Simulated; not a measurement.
# BF (singlet): correlated methods under varied settings

What do other methods and options give for BF (singlet) at this geometry, and how long do they take?

Computed with an electronic-structure code, Gaussian basis. Level: the settings change from run to run.

7 further runs of the same task are left out: 1 that didn't finish, 6 set aside as unsound or not needed.

## 1. What is computed

The geometry is a PBE0/def2-TZVP stationary point (not a proven minimum).

2 atoms, charge 0, spin multiplicity 1.

Atoms are counted from 1 here; the program's logs count them from 0.

Bond lengths: B1–F2 1.263 Å.

As a file:

```xyz
2
charge 0, multiplicity 1
B     0.0000    0.0000    0.0000
F     0.0000    0.0000    1.2631
```

## 2. CCSD on UHF/def2-SVPD

in.yaml reads:

```yaml
crystal:
  periodic: [false, false, false]
  atoms:
    - {symbol: B, position_ang: [0.000000, 0.000000, 0.000000]}
    - {symbol: F, position_ang: [0.000000, 0.000000, 1.263100]}
basis:
  gaussian: {orbitals: def2-SVPD}
magnetization: {spin_polarized: true, initial_magnetization: 0}
correlation: {method: ccsd, electrons: outside_noble_gas}
scf: {lower_state_search: off}
```

The run is started by

```sh
dft run in.yaml --threads 1 --pin off --events-out ev --progress --plain --max-ram 2393MiB
```

Log (excerpt; [...] marks lines left out):

```text
Functional definition: HF
  name "HF"
  cite "Fock, Z. Phys. 61, 126 (1930) doi:10.1007/BF01340294"
  parent pbe
[...]
420 factors; integrals over basis functions are off by at most 5.2e-4 eV
[...]
mean field -3374.39182799 eV, -124.0066124335 hartree, gradient 8.3e-7 eV, S^2 0.000000; 0 other end points of the search recorded, 0 dependent functions left out
2 core orbitals not correlated: weight in the atoms' cores, before any rotation towards them, 1.000 or more for the frozen orbitals, at most 0.000 for the correlated occupied ones
reference -3374.39182799 eV, -124.0066124335 hartree; 5, 5 occupied and 36, 36 virtual orbitals, 420 factors
second order -6.95725431 eV of doubles, -0.00000000 eV of singles
cycle   1  -7.04185611 eV  change   -8.5e-2 eV  update   8.7e-2
[...]
cycle  10  -7.38603300 eV  change    3.8e-7 eV  update   2.7e-6
Total energy: -3381.77786098 eV, -124.2780441398 hartree
Checks for a lower state left out: stability, starts, cluster_reference, orbital_swaps, neighbouring_geometries, increment
```

Wall time 1.6 s (1 thread of AMD EPYC, shared host).

From the report: ⟨S²⟩ of the determinant 0.000 (pure singlet: 0.00); correlation -7.3860 eV; T1 0.018; largest double amplitude 0.12.

## 3. CCSD(T) on RHF/6-31G

in.yaml reads:

```yaml
crystal:
  periodic: [false, false, false]
  atoms:
    - {symbol: B, position_ang: [0.000000, 0.000000, 0.000000]}
    - {symbol: F, position_ang: [0.000000, 0.000000, 1.263100]}
basis:
  gaussian: {orbitals: 6-31G, fitting: {mean_field: def2-universal-jkfit}}
magnetization: {spin_polarized: false}
correlation: {method: ccsd_t, electrons: all}
output: {forces: true}
```

The command is unchanged.

Log (excerpt; [...] marks lines left out):

```text
Functional definition: HF
  name "HF"
  cite "Fock, Z. Phys. 61, 126 (1930) doi:10.1007/BF01340294"
  parent pbe
[...]
152 factors; integrals over basis functions are off by at most 2.9e-3 eV
[...]
mean field -3375.76147628 eV, -124.0569460798 hartree, gradient 2.6e-6 eV, S^2 0.000000; 0 other end points of the search recorded, 0 dependent functions left out
reference -3375.76147628 eV, -124.0569460798 hartree; 7, 7 occupied and 11, 11 virtual orbitals, 152 factors
second order -4.60494012 eV of doubles, -0.00000000 eV of singles
cycle   1  -4.58298577 eV  change    2.2e-2 eV  update   8.8e-2
[...]
cycle   9  -4.91142952 eV  change   -7.0e-6 eV  update   2.5e-6
perturbative correction -0.11185261 eV, -0.0041105077 hartree
[...]
Total energy: -3380.78475840 eV, -124.2415482932 hartree
Atom 0 at     0.000000     0.000000     0.000000 Å, force     0.000000    -0.000000    -3.952095 eV/Å
Atom 1 at     0.000000     0.000000     1.263100 Å, force    -0.000000     0.000000     3.952096 eV/Å
Dipole moment:    -0.000000    -0.000000     0.093759 e Å
```

Wall time 0.87 s (1 thread of AMD EPYC, shared host).

From the report: correlation -5.0233 eV; T1 0.015; largest double amplitude 0.13.

## 4. HF/cc-pVTZ

in.yaml reads:

```yaml
crystal:
  periodic: [false, false, false]
  atoms:
    - {symbol: B, position_ang: [0.000000, 0.000000, 0.000000]}
    - {symbol: F, position_ang: [0.000000, 0.000000, 1.263100]}
basis:
  gaussian: {orbitals: cc-pVTZ}
magnetization: {spin_polarized: false}
hamiltonian: {xc: hf, pseudopotentials: {relativity: scalar}}
output: {forces: true, orbitals: {seedname: orbitals}}
```

The command is unchanged.

Log:

```text
Functional definition: HF
  name "HF"
  cite "Fock, Z. Phys. 61, 126 (1930) doi:10.1007/BF01340294"
  parent pbe
  exchange = exact_x
  correlation = 0
438 factors; their error is unknown
mean field evaluation 1: about -3379.8794 eV, gradient 2.3e1 eV
mean field evaluation 2: about -3380.4864 eV, gradient 1.6e1 eV
mean field evaluation 4: about -3380.8040 eV, gradient 3.1e-1 eV
mean field evaluation 8: about -3380.8402 eV, gradient 1.9e-3 eV
mean field -3380.84016149 eV, -124.2435843191 hartree, gradient 1.1e-5 eV, S^2 0.000000; 0 other end points of the search recorded, 0 dependent functions left out
the calculation of the forces begins
reference -3380.84016149 eV, -124.2435843191 hartree; 7, 7 occupied and 53, 53 virtual orbitals, 438 factors
Total energy: -3380.84016149 eV, -124.2435843191 hartree
Relativity: scalar
Atom 0 at     0.000000     0.000000     0.000000 Å, force    -0.000000    -0.000000     0.811559 eV/Å
Atom 1 at     0.000000     0.000000     1.263100 Å, force     0.000000     0.000000    -0.811559 eV/Å
Dipole moment:    -0.000000     0.000000     0.183510 e Å
```

Run time: 0.92 s. Hardware: 1 thread of AMD EPYC, shared host.

## 5. NEVPT4(SD)(2,2)/6-31G*

in.yaml reads:

```yaml
crystal:
  periodic: [false, false, false]
  atoms:
    - {symbol: B, position_ang: [0.000000, 0.000000, 0.000000]}
    - {symbol: F, position_ang: [0.000000, 0.000000, 1.263100]}
basis:
  gaussian: {orbitals: "6-31G*"}
correlation: {method: fic_nevpt4_sd, electrons: all, active_space: {window: {electrons: 2, orbitals: 2}}}
```

Same command.

Log:

```text
Functional definition: HF
  name "HF"
  cite "Fock, Z. Phys. 61, 126 (1930) doi:10.1007/BF01340294"
  parent pbe
  exchange = exact_x
  correlation = 0
268 factors; integrals over basis functions are off by at most 5.9e-4 eV
mean field evaluation 1: about -3376.1905 eV, gradient 2.0e1 eV
mean field evaluation 2: about -3376.1944 eV, gradient 2.0e1 eV
mean field evaluation 4: about -3377.0119 eV, gradient 1.3e0 eV
mean field evaluation 8: about -3377.0195 eV, gradient 7.4e-4 eV
mean field -3377.01945280 eV, -124.1031758643 hartree, gradient 7.0e-6 eV, S^2 0.000000; 0 other end points of the search recorded, 0 dependent functions left out
reference -3377.01945280 eV, -124.1031758643 hartree; 7, 7 occupied and 23, 23 virtual orbitals, 268 factors
state -3377.51965142 eV, -124.1215578245 hartree
state -3377.51965142 eV, -124.1215578245 hartree; corrected -3383.88349874 eV, -124.3554249001 hartree
Total energy: -3383.88349874 eV, -124.3554249001 hartree
```

It took 1.4 s on 1 thread of AMD EPYC, shared host.

From the report: 2 determinants; active occupations 1.93, 0.07.

## 6. HF/STO-3G

in.yaml reads:

```yaml
crystal:
  periodic: [false, false, false]
  atoms:
    - {symbol: B, position_ang: [0.000000, 0.000000, 0.000000]}
    - {symbol: F, position_ang: [0.000000, 0.000000, 1.263100]}
basis:
  gaussian: {orbitals: STO-3G}
magnetization: {spin_polarized: false}
hamiltonian: {xc: hf}
output: {orbitals: {seedname: orbitals}}
```

Same command.

Log:

```text
Functional definition: HF
  name "HF"
  cite "Fock, Z. Phys. 61, 126 (1930) doi:10.1007/BF01340294"
  parent pbe
  exchange = exact_x
  correlation = 0
134 factors; integrals over basis functions are off by at most 3.8e-5 eV
mean field evaluation 1: about -3328.7854 eV, gradient 1.3e1 eV
mean field evaluation 2: about -3328.8129 eV, gradient 1.3e1 eV
mean field evaluation 4: about -3329.4788 eV, gradient 5.8e-1 eV
mean field evaluation 8: about -3329.4800 eV, gradient 1.4e-5 eV
mean field -3329.47998253 eV, -122.3561325556 hartree, gradient 3.7e-5 eV, S^2 0.000000; 0 other end points of the search recorded, 0 dependent functions left out
reference -3329.47998253 eV, -122.3561325556 hartree; 7, 7 occupied and 3, 3 virtual orbitals, 134 factors
Total energy: -3329.47998253 eV, -122.3561325556 hartree
```

Run time: 0.22 s. Hardware: 1 thread of AMD EPYC, shared host.

## 7. BCCD on UHF/cc-pVDZ

in.yaml reads:

```yaml
crystal:
  periodic: [false, false, false]
  atoms:
    - {symbol: B, position_ang: [0.000000, 0.000000, 0.000000]}
    - {symbol: F, position_ang: [0.000000, 0.000000, 1.263100]}
basis:
  gaussian: {orbitals: cc-pVDZ}
magnetization: {spin_polarized: true, initial_magnetization: 0}
correlation: {method: bccd, electrons: outside_noble_gas}
scf: {lower_state_search: light}
output: {forces: true}
```

The command is unchanged.

Log (excerpt; [...] marks lines left out):

```text
Functional definition: HF
  name "HF"
  cite "Fock, Z. Phys. 61, 126 (1930) doi:10.1007/BF01340294"
  parent pbe
[...]
262 factors; integrals over basis functions are off by at most 4.7e-4 eV
[...]
mean field -3377.13652211 eV, -124.1074780821 hartree, gradient 1.3e-6 eV, S^2 0.000000; 2 other end points of the search recorded, 0 dependent functions left out
2 core orbitals not correlated: weight in the atoms' cores, before any rotation towards them, 1.000 or more for the frozen orbitals, at most 0.000 for the correlated occupied ones
reference -3377.13652211 eV, -124.1074780821 hartree; 5, 5 occupied and 21, 21 virtual orbitals, 262 factors
second order -6.79545170 eV of doubles, -0.00000000 eV of singles
cycle   1  -6.88934382 eV  change   -9.4e-2 eV  update   8.5e-2
[...]
cycle  12  -7.20720837 eV  change   -1.1e-8 eV  update   1.0e-7
[...]
Total energy: -3384.34373048 eV, -124.3723381044 hartree
Atom 0 at     0.000000     0.000000     0.000000 Å, force    -0.000000    -0.000000    -1.410501 eV/Å
Atom 1 at     0.000000     0.000000     1.263100 Å, force     0.000000    -0.000000     1.410502 eV/Å
Dipole moment:    -0.000000     0.000000     0.194586 e Å
```

Wall time 3 s (1 thread of AMD EPYC, shared host).

From the report: ⟨S²⟩ of the determinant 0.000 (pure singlet: 0.00); correlation -7.2072 eV; largest double amplitude 0.11.

## 8. CCSDT on RHF/6-31G

in.yaml reads:

```yaml
crystal:
  periodic: [false, false, false]
  atoms:
    - {symbol: B, position_ang: [0.000000, 0.000000, 0.000000]}
    - {symbol: F, position_ang: [0.000000, 0.000000, 1.263100]}
basis:
  gaussian: {orbitals: 6-31G}
magnetization: {spin_polarized: false}
correlation: {method: ccsdt, electrons: all}
```

Same command.

Log (excerpt; [...] marks lines left out):

```text
Functional definition: HF
  name "HF"
  cite "Fock, Z. Phys. 61, 126 (1930) doi:10.1007/BF01340294"
  parent pbe
[...]
346 factors; integrals over basis functions are off by at most 6.9e-8 eV
[...]
mean field -3375.76203189 eV, -124.0569664982 hartree, gradient 1.7e-6 eV, S^2 0.000000; 0 other end points of the search recorded, 0 dependent functions left out
reference -3375.76203189 eV, -124.0569664982 hartree; 7, 7 occupied and 11, 11 virtual orbitals, 346 factors
second order -4.60496139 eV of doubles, -0.00000000 eV of singles
cycle   1  -4.58297825 eV  change    2.2e-2 eV  update   9.4e-2
[...]
cycle  12  -5.02929800 eV  change   -4.8e-7 eV  update   6.3e-7
Total energy: -3380.79132988 eV, -124.2417897906 hartree
```

It took 2.2 s on 1 thread of AMD EPYC, shared host.

From the report: correlation -5.0293 eV; T1 0.014; largest double amplitude 0.13.

## 9. BCCD on UHF/6-31G

in.yaml, as its differences from that of step 8:

```diff
@@ -7,3 +7,4 @@
   gaussian: {orbitals: 6-31G}
-magnetization: {spin_polarized: false}
-correlation: {method: ccsdt, electrons: all}
+magnetization: {spin_polarized: true, initial_magnetization: 0}
+correlation: {method: bccd, electrons: all}
+scf: {lower_state_search: light}
```

Launched as before.

Log (excerpt; [...] marks lines left out):

```text
Functional definition: HF
  name "HF"
  cite "Fock, Z. Phys. 61, 126 (1930) doi:10.1007/BF01340294"
  parent pbe
[...]
201 factors; integrals over basis functions are off by at most 1.2e-4 eV
[...]
mean field -3375.76197003 eV, -124.0569642250 hartree, gradient 1.2e-6 eV, S^2 0.000000; 2 other end points of the search recorded, 0 dependent functions left out
reference -3375.76197003 eV, -124.0569642250 hartree; 7, 7 occupied and 11, 11 virtual orbitals, 201 factors
second order -4.60487880 eV of doubles, -0.00000000 eV of singles
cycle   1  -4.56363829 eV  change    4.1e-2 eV  update   8.8e-2
[...]
cycle   8  -4.88597203 eV  change   -8.0e-6 eV  update   1.1e-5
Total energy: -3380.64794206 eV, -124.2365203852 hartree
```

Run time: 1.3 s. Hardware: 1 thread of AMD EPYC, shared host.

From the report: ⟨S²⟩ of the determinant 0.000 (pure singlet: 0.00); correlation -4.8860 eV; largest double amplitude 0.13.

## 10. CASSCF(4,3)/6-31G

in.yaml reads:

```yaml
crystal:
  periodic: [false, false, false]
  atoms:
    - {symbol: B, position_ang: [0.000000, 0.000000, 0.000000]}
    - {symbol: F, position_ang: [0.000000, 0.000000, 1.263100]}
basis:
  gaussian: {orbitals: 6-31G}
correlation: {active_space: {window: {electrons: 4, orbitals: 3}, states: [{multiplicity: 1, weights: [1, 0.5, 1, 1]}], root: 2}}
output: {forces: true}
```

Same command.

Log (excerpt; [...] marks lines left out):

```text
Functional definition: HF
  name "HF"
  cite "Fock, Z. Phys. 61, 126 (1930) doi:10.1007/BF01340294"
  parent pbe
[...]
346 factors; integrals over basis functions are off by at most 6.9e-8 eV
[...]
mean field -3375.76203189 eV, -124.0569664982 hartree, gradient 1.7e-6 eV, S^2 0.000000; 0 other end points of the search recorded, 0 dependent functions left out
reference -3375.76203189 eV, -124.0569664982 hartree; 7, 7 occupied and 11, 11 virtual orbitals, 346 factors
state -3375.75879914 eV, -124.0568476968 hartree
state -3368.57110258 eV, -123.7927047202 hartree
state -3363.44320153 eV, -123.6042578324 hartree
state -3363.27029398 eV, -123.5979035972 hartree
[...]
Total energy: -3363.44320153 eV, -123.6042578324 hartree
Atom 0 at     0.000000     0.000000     0.000000 Å, force    -0.000000    -0.000000    -8.771829 eV/Å
Atom 1 at     0.000000     0.000000     1.263100 Å, force     0.000000     0.000000     8.771829 eV/Å
Dipole moment:     0.000000    -0.000000    -0.564536 e Å
```

It took 0.62 s on 1 thread of AMD EPYC, shared host.

From the report: 9 determinants; active occupations (of the averaged states) 1.71, 1.29, 1.00.

## 11. The runs in one table

| level | correlated | functions | energy (eV) | time |
| --- | --- | --- | --- | --- |
| CCSD on UHF/def2-SVPD | outside noble gas | 43 | -3381.7779 | 1.6 s |
| CCSD(T) on RHF/6-31G | all | 18 | -3380.7848 | 0.87 s |
| HF/cc-pVTZ (relativity set) |  | 60 | -3380.8402 | 0.92 s |
| NEVPT4(SD)(2,2)/6-31G* | all | 30 | -3383.8835 | 1.4 s |
| HF/STO-3G |  | 10 | -3329.4800 | 0.22 s |
| BCCD on UHF/cc-pVDZ | outside noble gas | 28 | -3384.3437 | 3 s |
| CCSDT on RHF/6-31G | all | 18 | -3380.7913 | 2.2 s |
| BCCD on UHF/6-31G | all | 18 | -3380.6479 | 1.3 s |
| CASSCF(4,3)/6-31G (excited root 2 of an average) |  | 18 | -3363.4432 | 0.62 s |

## 12. Summary of results

| quantity | value |
| --- | --- |
| runs | 9 |
| quickest | HF/STO-3G, 0.22 s |
| slowest | BCCD on UHF/cc-pVDZ, 3 s |

What this shows: Total energies in different bases, with other cores or another treatment of relativity can't be set against each other. BCCD on UHF/cc-pVDZ took 14 times as long as HF/STO-3G; the jobs differ in more than the method.
